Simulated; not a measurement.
# Tetradymite Bi2Te3: properties by level of theory

Reference values: lattice constant a 4.386 Å (measured, temperature not stated, not corrected to a static lattice; as tabulated in Luo et al. (2012), arXiv:1308.1523); lattice parameter c 30.497 Å (measured, temperature not stated, no zero-point or thermal correction; as tabulated in Luo et al. (2012), arXiv:1308.1523); formation enthalpy -0.163 ± 0.004 eV/atom (measured, 298 K, copied from a table, unchecked, not corrected to a static lattice; as tabulated in Wang et al. (2021), doi:10.1038/s41598-021-94550-5).

| level (code) | lattice constant a (Å) | c axis length (Å) | enthalpy of formation (eV/atom) |
|---|---|---|---|
| PBE-D3(BJ) | 4.387 | 30.295 | -0.234 |
| r²SCAN | 4.419 | ___ | -0.272 |
| HSE06 | ___ | ___ | ___ |

Complete the blanks.


- r²SCAN, c axis length (Å): 32.307
- HSE06, lattice constant a (Å): 4.391
- HSE06, c axis length (Å): 32.429
- HSE06, enthalpy of formation (eV/atom): -0.257

Differences from the reference values (errors of the level alone only where the reference is corrected to a static lattice):

```csv
level,lattice constant a (%),lattice parameter c (%),formation enthalpy (eV/atom)
PBE-D3(BJ),+0.02,-0.66,-0.071
r²SCAN,+0.75,+5.94,-0.109
HSE06,+0.11,+6.34,-0.094
```

Nearest: lattice constant a, not ranked (reference at room or unstated temperature); lattice parameter c, not ranked (reference at room or unstated temperature); formation enthalpy, not ranked (one source).

Caveats: for a layered or molecular solid the relaxed cell lies over 5 % above the published volume, where the minimum can be shallow (r²SCAN, HSE06); the cell comes from a level without a dispersion term, which matters for the spacing of layers, chains or molecules (r²SCAN, HSE06). The program's density-functional and Hartree–Fock values are scalar-relativistic unless marked +SOC, with PAW data made under PBE.

Differences are worked out from the printed values.

Static lattice: no zero-point or thermal effects.
